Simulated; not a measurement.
# BCl (singlet): correlated methods under varied settings

What do other methods and options give for BCl (singlet) at this geometry, and how long do they take?

Method: the settings change from run to run; program: unnamed code, Gaussian basis.

15 further runs of the same task are left out: 3 that didn't finish, 12 set aside as unsound or not needed.

## 1. The system

The geometry is a PBE0/def2-TZVP stationary point (not a proven minimum) of the parent state, kept for this charge and spin.

2 atoms, charge 0, spin multiplicity 1.

Atoms are counted from 1 here; the program's logs count them from 0.

Bond lengths: B1–Cl2 1.697 Å.

## 2. MP2 on RHF/STO-3G

in.yaml reads:

```yaml
crystal:
  periodic: [false, false, false]
  atoms:
    - {symbol: B, position_ang: [0.000000, 0.000000, 0.000000]}
    - {symbol: Cl, position_ang: [0.000000, 0.000000, 1.696600]}
basis:
  gaussian: {orbitals: STO-3G, point_charges: [{charge: 0.50, position_ang: [2.885, 0.340, 0.827]}]}
magnetization: {spin_polarized: false}
correlation: {method: mp2, electrons: all}
output: {forces: true}
```

On the command line:

```bash
$ dft run in.yaml --threads 1 --pin off --events-out ev --progress --plain --max-ram 2393MiB
```

Standard output:

```text
Functional definition: HF
  name "HF"
  cite "Fock, Z. Phys. 61, 126 (1930) doi:10.1007/BF01340294"
  parent pbe
  exchange = exact_x
  correlation = 0
157 factors; integrals over basis functions are off by at most 4.3e-5 eV
mean field evaluation 1: about -13029.2846 eV, gradient 1.2e1 eV
mean field evaluation 2: about -13029.3004 eV, gradient 1.2e1 eV
mean field evaluation 4: about -13030.0437 eV, gradient 5.6e-1 eV
mean field evaluation 8: about -13030.0459 eV, gradient 1.1e-6 eV
mean field -13030.04585481 eV, -478.8453530819 hartree, gradient 2.8e-6 eV, S^2 0.000000; 0 other end points of the search recorded, 0 dependent functions left out; unrestricted orbitals would lower it
reference -13030.04585481 eV, -478.8453530819 hartree; 11, 11 occupied and 3, 3 virtual orbitals, 157 factors
second order -1.10025500 eV of doubles, -0.00000000 eV of singles
the calculation of the forces begins
mean field evaluation 16: about -13030.0333 eV, gradient 6.4e-2 eV
Total energy: -13031.14610980 eV, -478.8857867072 hartree
Atom 0 at     0.000000     0.000000     0.000000 Å, force    -0.087520    -0.010314    -2.898112 eV/Å
Atom 1 at     0.000000     0.000000     1.696600 Å, force     0.010071     0.001187     2.869986 eV/Å
Dipole moment:    -0.058869    -0.006938     0.027412 e Å
```

Run time: 0.09 s. Hardware: 1 thread of Arm Neoverse V2, shared host.

## 3. CCSD on RHF/def2-mTZVP

in.yaml reads:

```yaml
crystal:
  periodic: [false, false, false]
  atoms:
    - {symbol: B, position_ang: [0.000000, 0.000000, 0.000000]}
    - {symbol: Cl, position_ang: [0.000000, 0.000000, 1.696600]}
basis:
  gaussian: {orbitals: def2-mTZVP}
magnetization: {spin_polarized: false}
hamiltonian: {pseudopotentials: {relativity: none}}
correlation: {method: ccsd, electrons: outside_noble_gas, diis_vectors: 2}
output: {forces: true}
```

The command is unchanged.

Standard output:

```text
Functional definition: HF
  name "HF"
  cite "Fock, Z. Phys. 61, 126 (1930) doi:10.1007/BF01340294"
  parent pbe
  exchange = exact_x
  correlation = 0
362 factors; integrals over basis functions are off by at most 1.0e-3 eV
mean field evaluation 1: about -13173.7121 eV, gradient 9.8e0 eV
mean field evaluation 2: about -13173.7142 eV, gradient 9.8e0 eV
mean field evaluation 4: about -13174.1299 eV, gradient 1.4e0 eV
mean field evaluation 8: about -13174.1461 eV, gradient 1.4e-3 eV
mean field evaluation 16: about -13174.1461 eV, gradient 6.9e-2 eV
mean field -13174.14612174 eV, -484.1409402170 hartree, gradient 5.2e-6 eV, S^2 0.000000; 0 other end points of the search recorded, 0 dependent functions left out; unrestricted orbitals would lower it
6 core orbitals not correlated: weight in the atoms' cores, before any rotation towards them, 1.000 or more for the frozen orbitals, at most 0.000 for the correlated occupied ones
reference -13174.14612174 eV, -484.1409402170 hartree; 5, 5 occupied and 30, 30 virtual orbitals, 362 factors
second order -5.48567064 eV of doubles, -0.00000000 eV of singles
cycle   1  -5.89636416 eV  change   -4.1e-1 eV  update   7.7e-2
cycle   2  -6.11632218 eV  change   -2.2e-1 eV  update   3.2e-2
cycle   3  -6.18618812 eV  change   -7.0e-2 eV  update   1.6e-2
cycle   4  -6.18666747 eV  change   -4.8e-4 eV  update   4.0e-3
cycle   5  -6.18422636 eV  change    2.4e-3 eV  update   1.6e-3
cycle   6  -6.18402109 eV  change    2.1e-4 eV  update   4.8e-4
cycle   7  -6.18350260 eV  change    5.2e-4 eV  update   1.7e-4
cycle   8  -6.18337670 eV  change    1.3e-4 eV  update   9.4e-5
cycle   9  -6.18332614 eV  change    5.1e-5 eV  update   2.9e-5
cycle  10  -6.18329390 eV  change    3.2e-5 eV  update   1.6e-5
cycle  11  -6.18328255 eV  change    1.1e-5 eV  update   4.4e-6
the calculation of the forces begins
Total energy: -13180.32940429 eV, -484.3681716596 hartree
Atom 0 at     0.000000     0.000000     0.000000 Å, force     0.000000    -0.000000    -0.638057 eV/Å
Atom 1 at     0.000000     0.000000     1.696600 Å, force    -0.000000     0.000000     0.638057 eV/Å
Dipole moment:     0.000000    -0.000000     0.264671 e Å
```

Wall time 0.48 s (1 thread of Arm Neoverse V2, shared host).

From the report: correlation -6.1833 eV; T1 0.017; largest double amplitude 0.10.

## 4. BCCD(T) on RHF/aug-cc-pVDZ

in.yaml reads:

```yaml
crystal:
  periodic: [false, false, false]
  atoms:
    - {symbol: B, position_ang: [0.000000, 0.000000, 0.000000]}
    - {symbol: Cl, position_ang: [0.000000, 0.000000, 1.696600]}
basis:
  gaussian: {orbitals: aug-cc-pVDZ}
magnetization: {spin_polarized: false}
correlation: {method: bccd_t, electrons: valence, diis_vectors: 2}
```

Launched as before.

Standard output:

```text
Functional definition: HF
  name "HF"
  cite "Fock, Z. Phys. 61, 126 (1930) doi:10.1007/BF01340294"
  parent pbe
  exchange = exact_x
  correlation = 0
496 factors; integrals over basis functions are off by at most 7.5e-4 eV
mean field evaluation 1: about -13173.6674 eV, gradient 9.3e0 eV
mean field evaluation 2: about -13173.6686 eV, gradient 9.3e0 eV
mean field evaluation 4: about -13174.0721 eV, gradient 1.4e0 eV
mean field evaluation 8: about -13174.0879 eV, gradient 7.5e-4 eV
mean field evaluation 16: about -13174.0879 eV, gradient 1.9e-6 eV
mean field -13174.08790087 eV, -484.1388006394 hartree, gradient 1.9e-6 eV, S^2 0.000000; 0 other end points of the search recorded, 0 dependent functions left out; unrestricted orbitals would lower it
6 core orbitals not correlated: weight in the atoms' cores, before any rotation towards them, 1.000 or more for the frozen orbitals, at most 0.000 for the correlated occupied ones
reference -13174.08790087 eV, -484.1388006394 hartree; 5, 5 occupied and 39, 39 virtual orbitals, 496 factors
second order -5.64545244 eV of doubles, -0.00000000 eV of singles
cycle   1  -6.10983293 eV  change   -4.6e-1 eV  update   7.8e-2
cycle   2  -6.32305167 eV  change   -2.1e-1 eV  update   3.2e-2
cycle   3  -6.39150004 eV  change   -6.8e-2 eV  update   1.8e-2
cycle   4  -6.39082159 eV  change    6.8e-4 eV  update   4.7e-3
cycle   5  -6.38865241 eV  change    2.2e-3 eV  update   1.8e-3
cycle   6  -6.38763284 eV  change    1.0e-3 eV  update   5.3e-4
cycle   7  -6.38741546 eV  change    2.2e-4 eV  update   1.9e-4
cycle   8  -6.38728920 eV  change    1.3e-4 eV  update   9.2e-5
cycle   9  -6.38724205 eV  change    4.7e-5 eV  update   3.4e-5
cycle  10  -6.38723194 eV  change    1.0e-5 eV  update   1.6e-5
cycle  11  -6.38721821 eV  change    1.4e-5 eV  update   6.4e-6
cycle  12  -6.38721887 eV  change   -6.6e-7 eV  update   2.7e-6
perturbative correction -0.24478511 eV, -0.0089956868 hartree
Total energy: -13180.71990484 eV, -484.3825222902 hartree
```

It took 0.57 s on 1 thread of Arm Neoverse V2, shared host.

From the report: correlation -6.6320 eV; largest double amplitude 0.07.

## 5. MP2 on UHF/6-31G

in.yaml reads:

```yaml
crystal:
  periodic: [false, false, false]
  atoms:
    - {symbol: B, position_ang: [0.000000, 0.000000, 0.000000]}
    - {symbol: Cl, position_ang: [0.000000, 0.000000, 1.696600]}
basis:
  gaussian: {orbitals: 6-31G}
magnetization: {spin_polarized: true, initial_magnetization: 0}
correlation: {method: mp2, electrons: valence}
```

Launched as before.

Standard output:

```text
Functional definition: HF
  name "HF"
  cite "Fock, Z. Phys. 61, 126 (1930) doi:10.1007/BF01340294"
  parent pbe
  exchange = exact_x
  correlation = 0
266 factors; integrals over basis functions are off by at most 1.6e-4 eV
mean field evaluation 1: about -13171.6419 eV, gradient 7.0e0 eV
mean field evaluation 2: about -13171.6849 eV, gradient 7.2e0 eV
mean field evaluation 4: about -13172.1357 eV, gradient 7.2e-1 eV
mean field evaluation 8: about -13172.1461 eV, gradient 2.3e-3 eV
mean field evaluation 16: about -13172.1767 eV, gradient 2.7e-1 eV
mean field evaluation 32: about -13172.1435 eV, gradient 4.5e-1 eV
mean field -13172.17898332 eV, -484.0686492134 hartree, gradient 1.5e-6 eV, S^2 0.213049; 5 other end points of the search recorded, 0 dependent functions left out
6 core orbitals not correlated: weight in the atoms' cores, before any rotation towards them, 1.000 or more for the frozen orbitals, at most 0.000 for the correlated occupied ones
reference -13172.17898332 eV, -484.0686492134 hartree; 5, 5 occupied and 11, 11 virtual orbitals, 266 factors
second order -2.11740361 eV of doubles, -0.00000000 eV of singles
Total energy: -13174.29638693 eV, -484.1464623607 hartree
```

Run time: 0.15 s. Hardware: 1 thread of Arm Neoverse V2, shared host.

From the report: ⟨S²⟩ of the determinant 0.213 (pure singlet: 0.00).

## 6. CCSDT on RHF/6-31G

in.yaml reads:

```yaml
crystal:
  periodic: [false, false, false]
  atoms:
    - {symbol: B, position_ang: [0.000000, 0.000000, 0.000000]}
    - {symbol: Cl, position_ang: [0.000000, 0.000000, 1.696600]}
basis:
  gaussian: {orbitals: 6-31G}
magnetization: {spin_polarized: false}
correlation: {method: ccsdt, electrons: outside_noble_gas}
output: {forces: true}
```

Same command.

Standard output:

```text
Functional definition: HF
  name "HF"
  cite "Fock, Z. Phys. 61, 126 (1930) doi:10.1007/BF01340294"
  parent pbe
  exchange = exact_x
  correlation = 0
441 factors; integrals over basis functions are off by at most 5.5e-8 eV
mean field evaluation 1: about -13171.6940 eV, gradient 1.0e1 eV
mean field evaluation 2: about -13171.6964 eV, gradient 1.0e1 eV
mean field evaluation 4: about -13172.1388 eV, gradient 1.0e0 eV
mean field evaluation 8: about -13172.1462 eV, gradient 3.3e-5 eV
mean field evaluation 16: about -13172.1456 eV, gradient 2.5e-1 eV
mean field -13172.14621585 eV, -484.0674450313 hartree, gradient 1.3e-6 eV, S^2 0.000000; 0 other end points of the search recorded, 0 dependent functions left out; unrestricted orbitals would lower it
6 core orbitals not correlated: weight in the atoms' cores, before any rotation towards them, 1.000 or more for the frozen orbitals, at most 0.000 for the correlated occupied ones
reference -13172.14621585 eV, -484.0674450313 hartree; 5, 5 occupied and 11, 11 virtual orbitals, 441 factors
second order -2.27298826 eV of doubles, -0.00000000 eV of singles
cycle   1  -2.56779243 eV  change   -2.9e-1 eV  update   9.4e-2
cycle   2  -2.81585947 eV  change   -2.5e-1 eV  update   4.8e-2
cycle   3  -2.98629528 eV  change   -1.7e-1 eV  update   2.8e-2
cycle   4  -2.98869890 eV  change   -2.4e-3 eV  update   5.7e-3
cycle   5  -2.98559759 eV  change    3.1e-3 eV  update   2.6e-3
cycle   6  -2.98666709 eV  change   -1.1e-3 eV  update   8.0e-4
cycle   7  -2.98665659 eV  change    1.0e-5 eV  update   2.8e-4
cycle   8  -2.98652244 eV  change    1.3e-4 eV  update   8.5e-5
cycle   9  -2.98656652 eV  change   -4.4e-5 eV  update   2.5e-5
cycle  10  -2.98656443 eV  change    2.1e-6 eV  update   7.0e-6
cycle  11  -2.98656289 eV  change    1.5e-6 eV  update   2.5e-6
cycle  12  -2.98656340 eV  change   -5.0e-7 eV  update   7.8e-7
the calculation of the forces begins
Total energy: -13175.13277925 eV, -484.1771992117 hartree
Atom 0 at     0.000000     0.000000     0.000000 Å, force     0.000000    -0.000000    -2.932315 eV/Å
Atom 1 at     0.000000     0.000000     1.696600 Å, force    -0.000000     0.000000     2.932315 eV/Å
Dipole moment:    -0.000000     0.000000     0.110530 e Å
```

Run time: 0.63 s. Hardware: 1 thread of Arm Neoverse V2, shared host.

From the report: correlation -2.9866 eV; T1 0.018; largest double amplitude 0.14.

## 7. MRCISD+Q(2,9)/6-31G

in.yaml reads:

```yaml
crystal:
  periodic: [false, false, false]
  atoms:
    - {symbol: B, position_ang: [0.000000, 0.000000, 0.000000]}
    - {symbol: Cl, position_ang: [0.000000, 0.000000, 1.696600]}
basis:
  gaussian: {orbitals: 6-31G}
correlation: {method: fic_mrcisd_q, electrons: all, active_space: {window: {electrons: 2, orbitals: 9}, states: [{multiplicity: 1, weights: [1, 1]}, {multiplicity: 3, weights: [1]}], root: 1}}
```

The command is unchanged.

Standard output:

```text
Functional definition: HF
  name "HF"
  cite "Fock, Z. Phys. 61, 126 (1930) doi:10.1007/BF01340294"
  parent pbe
  exchange = exact_x
  correlation = 0
441 factors; integrals over basis functions are off by at most 5.5e-8 eV
mean field evaluation 1: about -13171.6940 eV, gradient 1.0e1 eV
mean field evaluation 2: about -13171.6964 eV, gradient 1.0e1 eV
mean field evaluation 4: about -13172.1388 eV, gradient 1.0e0 eV
mean field evaluation 8: about -13172.1462 eV, gradient 3.3e-5 eV
mean field -13172.14621585 eV, -484.0674450313 hartree, gradient 1.3e-6 eV, S^2 0.000000; 0 other end points of the search recorded, 0 dependent functions left out; unrestricted orbitals would lower it
reference -13172.14621585 eV, -484.0674450313 hartree; 11, 11 occupied and 11, 11 virtual orbitals, 441 factors
state -13173.00949004 eV, -484.0991697724 hartree
state -13167.53570557 eV, -483.8980119034 hartree
contracted CI cycle   1: correlation 0.00000000 eV, 0.0000000000 hartree, residual 1.21e1 eV
contracted CI cycle   2: correlation -1.96221626 eV, -0.0721101175 hartree, residual 2.33e0 eV
contracted CI cycle   3: correlation -2.07056133 eV, -0.0760917253 hartree, residual 7.51e-1 eV
contracted CI cycle   4: correlation -2.08158647 eV, -0.0764968917 hartree, residual 2.00e-1 eV
contracted CI cycle   5: correlation -2.08244297 eV, -0.0765283676 hartree, residual 6.93e-2 eV
contracted CI cycle   6: correlation -2.08252525 eV, -0.0765313914 hartree, residual 1.94e-2 eV
contracted CI cycle   7: correlation -2.08253092 eV, -0.0765315998 hartree, residual 4.93e-3 eV
contracted CI cycle   8: correlation -2.08253131 eV, -0.0765316142 hartree, residual 1.39e-3 eV
state -13173.00949004 eV, -484.0991697724 hartree; corrected -13175.19739123 eV, -484.1795736582 hartree
contracted CI cycle   1: correlation 0.00000000 eV, 0.0000000000 hartree, residual 1.22e1 eV
contracted CI cycle   2: correlation -2.21343747 eV, -0.0813423267 hartree, residual 2.67e0 eV
contracted CI cycle   3: correlation -2.36840241 eV, -0.0870371833 hartree, residual 9.38e-1 eV
contracted CI cycle   4: correlation -2.38479270 eV, -0.0876395151 hartree, residual 2.50e-1 eV
contracted CI cycle   5: correlation -2.38609805 eV, -0.0876874859 hartree, residual 8.29e-2 eV
contracted CI cycle   6: correlation -2.38621728 eV, -0.0876918675 hartree, residual 2.33e-2 eV
contracted CI cycle   7: correlation -2.38622668 eV, -0.0876922132 hartree, residual 7.43e-3 eV
contracted CI cycle   8: correlation -2.38622769 eV, -0.0876922503 hartree, residual 2.53e-3 eV
contracted CI cycle   9: correlation -2.38622783 eV, -0.0876922553 hartree, residual 9.31e-4 eV
state -13167.53570557 eV, -483.8980119034 hartree; corrected -13170.13406895 eV, -483.9934999964 hartree
state -13170.84068962 eV, -484.0194678272 hartree
contracted CI cycle   1: correlation 0.00000000 eV, 0.0000000000 hartree, residual 1.20e1 eV
contracted CI cycle   2: correlation -1.91158783 eV, -0.0702495569 hartree, residual 2.28e0 eV
contracted CI cycle   3: correlation -2.01610349 eV, -0.0740904367 hartree, residual 7.82e-1 eV
contracted CI cycle   4: correlation -2.02945548 eV, -0.0745811132 hartree, residual 2.47e-1 eV
contracted CI cycle   5: correlation -2.03105471 eV, -0.0746398839 hartree, residual 1.08e-1 eV
contracted CI cycle   6: correlation -2.03126179 eV, -0.0746474938 hartree, residual 3.09e-2 eV
contracted CI cycle   7: correlation -2.03127646 eV, -0.0746480332 hartree, residual 8.48e-3 eV
contracted CI cycle   8: correlation -2.03127760 eV, -0.0746480749 hartree, residual 2.35e-3 eV
contracted CI cycle   9: correlation -2.03127769 eV, -0.0746480783 hartree, residual 7.10e-4 eV
state -13170.84068962 eV, -484.0194678272 hartree; corrected -13172.97151300 eV, -484.0977741421 hartree
WARN: 2 active orbitals are nearly empty or full. The corrections depend on them more than the energy does, and are more stable in an active space without them
Total energy: -13170.13406895 eV, -483.9934999964 hartree
```

Run time: 5.5 s. Hardware: 1 thread of Arm Neoverse V2, shared host; peak memory 0.32 GiB.

From the report: 41 determinants; active occupations (of the averaged states) 1.28, 0.68, 0.02, 0.01, 0.00, 0.00, 0.00, 0.00, 0.00. The report marks this result as in doubt.

## 8. The runs in one table

Where basis and cores are those of an earlier FCI/6-31G run (-13175.1362 eV), and the state is the same kind, the miss against it is given. † marks a result that the program doubts.

| level | correlated | functions | energy (eV) | from FCI (meV) | time |
| --- | --- | --- | --- | --- | --- |
| MP2 on RHF/STO-3G (beside a point charge) | all | 14 | -13031.1461 |  | 0.09 s |
| CCSD on RHF/def2-mTZVP | outside noble gas | 41 | -13180.3294 |  | 0.48 s |
| BCCD(T) on RHF/aug-cc-pVDZ | valence | 50 | -13180.7199 |  | 0.57 s |
| MP2 on UHF/6-31G | valence | 22 | -13174.2964 | 839.8 | 0.15 s |
| CCSDT on RHF/6-31G | outside noble gas | 22 | -13175.1328 | 3.4 | 0.63 s |
| MRCISD+Q(2,9)/6-31G (excited root 1 of an average) † | all | 22 | -13170.1341 |  | 5.5 s |

## 9. Summary of results

```
quantity                                                        value
    runs                                                            6
quickest            MP2 on RHF/STO-3G (beside a point charge), 0.09 s
 slowest  MRCISD+Q(2,9)/6-31G (excited root 1 of an average) †, 5.5 s
```

Total energies in different bases, with other cores or another treatment of relativity can't be set against each other. MRCISD+Q(2,9)/6-31G (excited root 1 of an average) † took 61 times as long as MP2 on RHF/STO-3G (beside a point charge); the jobs differ in more than the method. Among the correlated runs with a miss given, it spans +3 to +840 meV.
